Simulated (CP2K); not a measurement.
# H2S (hydrogen sulfide): BLYP-D3(BJ)/DZVP-MOLOPT-SR-GTH (core potential)

What is the vertical singlet–triplet gap of H2S (hydrogen sulfide) at BLYP-D3(BJ)/DZVP-MOLOPT-SR-GTH (core potential)? 

The results are computed with CP2K 2026.2.

1 further run of the same task is left out (set aside as unsound or not needed).

**Experimental background.**

NIST CCCBDB quotes, for the gas: dipole moment 0.97 D.

The results are compared with them further down.

### Step 1. Starting point

The species is H2S (3 atoms), meant as a singlet with charge 0. SMILES: `S`. Geometry: relaxed at PBE0-D4/def2-TZVP.

Bond lengths: S1–H2 1.341 Å, S1–H3 1.341 Å. Angles: H2–S1–H3 92.3°.

### Step 2. The energy at BLYP-D3(BJ)/DZVP-MOLOPT-SR-GTH (core potential)

File molecule.xyz:

```xyz
3

S      0.495500    -0.280600     0.243900
H      0.097900     0.997700     0.162400
H     -0.593400    -0.717100    -0.406300
```

File run.inp:

```
&GLOBAL
    PROJECT run
    RUN_TYPE ENERGY
    PRINT_LEVEL MEDIUM
&END

&FORCE_EVAL
    METHOD QS
    &DFT
        BASIS_SET_FILE_NAME BASIS_MOLOPT
        POTENTIAL_FILE_NAME GTH_POTENTIALS
        CHARGE 0
        MULTIPLICITY 1
        &QS
            METHOD GPW
            EPS_DEFAULT 1.0E-10
        &END
        &MGRID
            CUTOFF 400
            REL_CUTOFF 50
            NGRIDS 4
        &END
        # no periodic images
        &POISSON
            PERIODIC NONE
            POISSON_SOLVER MULTIPOLE
        &END
        &SCF
            SCF_GUESS ATOMIC
            EPS_SCF 1.0E-06
            MAX_SCF 40
            &OT ON
                MINIMIZER DIIS
                PRECONDITIONER FULL_ALL
            &END
            &OUTER_SCF
                EPS_SCF 1.0E-06
                MAX_SCF 10
            &END
        &END
        &XC
            &XC_FUNCTIONAL BLYP
            &END
            &VDW_POTENTIAL
                POTENTIAL_TYPE PAIR_POTENTIAL
                &PAIR_POTENTIAL
                    TYPE DFTD3(BJ)
                    PARAMETER_FILE_NAME dftd3.dat
                    REFERENCE_FUNCTIONAL BLYP
                    R_CUTOFF 15
                &END
            &END
        &END
        &PRINT
            &MOMENTS
                PERIODIC F
                REFERENCE COM
                MAX_MOMENT 1
            &END
            &MO_CUBES
                NLUMO 5
                NHOMO -1
                WRITE_CUBE F
            &END
            &HIRSHFELD OFF
            &END
        &END
    &END
    &SUBSYS
        &CELL
            ABC [angstrom] 8.1 8.7 7.7
            PERIODIC NONE
        &END
        &TOPOLOGY
            COORD_FILE_NAME molecule.xyz
            COORD_FILE_FORMAT XYZ
            &CENTER_COORDINATES
            &END
        &END
        &KIND S
            BASIS_SET DZVP-MOLOPT-SR-GTH-q6
            POTENTIAL GTH-BLYP-q6
        &END
        &KIND H
            BASIS_SET DZVP-MOLOPT-SR-GTH-q1
            POTENTIAL GTH-BLYP-q1
        &END
    &END
&END
```

The run is started by

```console
$ OMP_NUM_THREADS=1 cp2k.psmp -i run.inp -o run.out
```

The log of the run, cut to the lines that bear on the results:

```text
CP2K| version string:                                       CP2K version 2026.2
[...]
 GLOBAL| Method name                                                        CP2K
[...]
 GLOBAL| Run type                                                         ENERGY
[...]
 DFT| Spin restricted Kohn-Sham (RKS) calculation                            RKS
 DFT| Multiplicity                                                             1
[...]
 DFT| Charge                                                                   0
[...]
 FUNCTIONAL| BECKE88:
 FUNCTIONAL| LYP:
[...]
 QS| Method:                                                                 GPW
[...]
 QS| Density cutoff [a.u.]:                                                200.0
[...]
 QS| Relative density cutoff [a.u.]:                                        25.0
[...]
                             - Atoms:                                          3
[...]
                             - Spherical basis functions:                     23
[...]
 Number of electrons:                                                          8
[...]
     1 OT DIIS     0.15E+00    0.4     0.18674980       -11.1211051391 -1.11E+01
[...]
    11 OT DIIS     0.15E+00    0.4     0.00000058       -11.3451242550 -2.55E-11
  *** SCF run converged in    11 steps ***
[...]
  Overlap energy of the core charge distribution:               0.00000024057966
  Self energy of the core charge distribution:                -27.00050149835691
  Core Hamiltonian energy:                                      6.43249552285221
  Hartree energy:                                              12.13244560381189
  Exchange-correlation energy:                                 -2.90783188296620
  Dispersion energy:                                           -0.00173224091235
  Total energy:                                               -11.34512425499170
[...]
                     Mulliken Population Analysis
 #  Atom  Element  Kind  Atomic population                           Net charge
       1     S        1          6.065826                             -0.065826
       2     H        2          0.967388                              0.032612
       3     H        2          0.966786                              0.033214
 # Total charge                              8.000000                 -0.000000
[...]
  Dipole moment [Debye]
    X= -0.7401953E+00 Y=  0.4168008E+00 Z= -0.3657994E+00  Total=      0.9248898
[...]
 WARNING : did not converge in ot_eigensolver
 number of iterations          299  exceeded maximum
 current gradient / target gradient   3.8150715697231723E-005  /    1.0000000000000001E-005
[...]
 HOMO - LUMO gap [eV] :    6.626079
 ENERGY| Total FORCE_EVAL ( QS ) energy [hartree]            -11.345124254991701
[...]
```

Wall time 7.2 s (1 thread of Arm Neoverse V1, shared host); peak memory 0.51 GiB.

### Step 3. The triplet

File qs.inp:

```
&GLOBAL
 PROJECT qs
 RUN_TYPE ENERGY
 PRINT_LEVEL MEDIUM
&END GLOBAL

&FORCE_EVAL
 METHOD Quickstep
 &DFT
  BASIS_SET_FILE_NAME BASIS_MOLOPT
  POTENTIAL_FILE_NAME GTH_POTENTIALS
  CHARGE 0
  MULTIPLICITY 3
  UKS T
  &QS
   METHOD GPW
   EPS_DEFAULT 1.0E-10
  &END QS
  &MGRID
   CUTOFF 400
   REL_CUTOFF 50
   NGRIDS 4
  &END MGRID
  &POISSON
   PERIODIC NONE
   POISSON_SOLVER MULTIPOLE
  &END POISSON
  &SCF
   SCF_GUESS ATOMIC
   EPS_SCF 1.0E-06
   MAX_SCF 50
   &OT ON
    MINIMIZER DIIS
    PRECONDITIONER FULL_SINGLE_INVERSE
   &END OT
   &OUTER_SCF
    EPS_SCF 1.0E-06
    MAX_SCF 10
   &END OUTER_SCF
  &END SCF
  &XC
   &XC_FUNCTIONAL BLYP
   &END XC_FUNCTIONAL
   &VDW_POTENTIAL
    POTENTIAL_TYPE PAIR_POTENTIAL
    &PAIR_POTENTIAL
     TYPE DFTD3(BJ)
     PARAMETER_FILE_NAME dftd3.dat
     REFERENCE_FUNCTIONAL BLYP
     R_CUTOFF 15
    &END PAIR_POTENTIAL
   &END VDW_POTENTIAL
  &END XC
  &PRINT
   &MOMENTS
    PERIODIC F
    REFERENCE COM
    MAX_MOMENT 1
   &END MOMENTS
   &MO_CUBES
    NLUMO 1
    NHOMO -1
    WRITE_CUBE F
   &END MO_CUBES
   &HIRSHFELD OFF
   &END HIRSHFELD
  &END PRINT
 &END DFT
 &SUBSYS
  &CELL
   ABC [angstrom] 8.1 8.7 7.7
   PERIODIC NONE
  &END CELL
  &COORD
   S      0.495500    -0.280600     0.243900
   H      0.097900     0.997700     0.162400
   H     -0.593400    -0.717100    -0.406300
  &END COORD
  &TOPOLOGY
   &CENTER_COORDINATES
   &END CENTER_COORDINATES
  &END TOPOLOGY
  &KIND S
   BASIS_SET DZVP-MOLOPT-SR-GTH-q6
   POTENTIAL GTH-BLYP-q6
  &END KIND
  &KIND H
   BASIS_SET DZVP-MOLOPT-SR-GTH-q1
   POTENTIAL GTH-BLYP-q1
  &END KIND
 &END SUBSYS
&END FORCE_EVAL
```

The run is started by

```console
$ OMP_NUM_THREADS=1 cp2k.psmp -i qs.inp > qs.out 2>&1
```

The log of the run, cut to the lines that bear on the results:

```text
CP2K| version string:                                       CP2K version 2026.2
[...]
 GLOBAL| Method name                                                        CP2K
[...]
 GLOBAL| Run type                                                         ENERGY
[...]
 DFT| Spin unrestricted (spin-polarized) Kohn-Sham calculation               UKS
 DFT| Multiplicity                                                             3
[...]
 DFT| Charge                                                                   0
[...]
 FUNCTIONAL| BECKE88:
 FUNCTIONAL| LYP:
[...]
 QS| Method:                                                                 GPW
[...]
 QS| Density cutoff [a.u.]:                                                200.0
[...]
 QS| Relative density cutoff [a.u.]:                                        25.0
[...]
                             - Atoms:                                          3
[...]
                             - Spherical basis functions:                     23
[...]
 Number of electrons:                                                          5
[...]
     1 OT DIIS     0.80E-01    0.9     0.10667476       -10.7101788997 -1.07E+01
[...]
    39 OT DIIS     0.80E-01    0.9     0.00000085       -11.1126360800 -2.96E-11
  *** SCF run converged in    39 steps ***
[...]
  Overlap energy of the core charge distribution:               0.00000024057966
  Self energy of the core charge distribution:                -27.00050149835691
  Core Hamiltonian energy:                                      6.80953384653016
  Hartree energy:                                              12.05757721178827
  Exchange-correlation energy:                                 -2.97751363963743
  Dispersion energy:                                           -0.00173224091235
  Total energy:                                               -11.11263608000859
[...]
                     Mulliken Population Analysis
 #  Atom  Element  Kind  Atomic population (alpha,beta) Net charge  Spin moment
       1     S        1         3.694938     2.198996     0.106066     1.495942
       2     H        2         0.652489     0.400582    -0.053071     0.251908
       3     H        2         0.652572     0.400422    -0.052994     0.252150
 # Total charge and spin        5.000000     3.000000    -0.000000     2.000000
[...]
 HOMO - LUMO gap [eV] :    2.340659
 ENERGY| Total FORCE_EVAL ( QS ) energy [hartree]            -11.112636080008594
[...]
```

It took 37 s on 1 thread of Arm Neoverse V1, shared host; peak memory 0.64 GiB.

### Step 4. Summary of results

Level: BLYP-D3(BJ)/DZVP-MOLOPT-SR-GTH (core potential).

```
                                        quantity         value
                           singlet: total energy  -11.34512 Eh
                          singlet: dipole moment        0.92 D
                            singlet: HOMO energy      -5.72 eV
                            singlet: LUMO energy       0.91 eV
                          singlet: HOMO–LUMO gap       6.63 eV
                      singlet: dispersion energy  -4.55 kJ/mol
                           triplet: total energy  -11.11264 Eh
                          triplet: dipole moment        0.55 D
     triplet: HOMO energy (highest over α and β)       0.51 eV
                      triplet: dispersion energy  -4.55 kJ/mol
                                   triplet: ⟨S²⟩         2.004
vertical energy of the triplet above the singlet      6.326 eV
```

In words: At this shape the triplet lies 6.33 eV (146 kcal/mol) above the singlet. At BLYP-D3(BJ)/DZVP-MOLOPT-SR-GTH: The measured dipole moment is 0.97 D (NIST CCCBDB); the computed value is 0.05 D (5 %) too low.
